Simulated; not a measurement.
Si₂W (MoSi2 or CaC2 type, I4/mmm), plane-wave PAW PBE, all energies at zero smearing, with the estimated change up to a 700 eV cutoff added, with one set of potentials and settings (totals compare only within such a set). Cell of 3 atoms (2 Si, 1 W): -11658.560 eV.

| element | reference phase | E (eV/atom) |
|---|---|---|
| Si | Fd-3m, 2 atoms in the cell | -635.8114 |
| W | Im-3m, 1 atoms in the cell | -10385.9177 |

Formation energy per atom, worked out: (-11658.560 − 2×(-635.8114) − 1×(-10385.9177))/3 = -0.340 eV/atom (-33 kJ per mol of atoms), at 0 K, without zero-point energy or fitted corrections.

Measured, for comparison: ΔH_f (eV/atom) -0.28 [room temperature; 298 K; as given in Amanda Wang, Ryan Kingsbury, Matthew McDermott et al., Scientific Reports (2021), doi:10.1038/s41598-021-94550-5] against -0.34. The calculation is for a static lattice.

The PBE relaxation kept the symmetry of its start. No spin polarisation was allowed. The references are the lowest solids computed at this level, not always the standard phases. Scalar-relativistic: spin–orbit coupling is off unless named, which matters more the heavier the elements.

Potentials: the earlier of the program's two PAW sets.
